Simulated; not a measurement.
## 1T (CdI2-type) TiSe₂: properties by level of theory

Reference values: lattice constant a 3.536 Å (measured, temperature not stated, not corrected to a static lattice; as tabulated in Björkman (2014), arXiv:1406.2436); lattice parameter c 5.996 Å (measured, temperature not stated, zero-point anharmonic expansion removed (computed with revB86b-DF2); no thermal correction; as tabulated in Björkman (2014), arXiv:1406.2436).

```
level (code)         lattice constant a (Å)  c axis length (Å)  enthalpy of formation (eV/atom)
-------------------  ----------------------  -----------------  -------------------------------
PBE-D3(BJ)                   3.482              5.863                           -1.125
PBE-D4                       3.500              5.949                           -1.151
rVV10                        3.581              6.061                           -1.084
HSE06                        3.547              6.676                           -1.292
```

Differences from the reference values (errors of the level alone only where the reference is corrected to a static lattice):

```csv
level,lattice constant a (%),lattice parameter c (%)
PBE-D3(BJ),-1.53,-2.22
PBE-D4,-1.02,-0.78
rVV10,+1.27,+1.08
HSE06,+0.31,+11.3
```

Nearest: lattice constant a, not ranked (reference at room or unstated temperature); lattice parameter c, not ranked (reference at room or unstated temperature).

Caveats: hybrids on metals are sensitive to the k mesh and can open a false gap (HSE06); the cell comes from a level without a dispersion term, which matters for the spacing of layers, chains or molecules (HSE06). The program's density-functional and Hartree–Fock values are scalar-relativistic unless marked +SOC, with PAW data made under PBE.

Differences are worked out from the printed values.

Static lattice: no zero-point or thermal effects.

The program is a first-principles code.
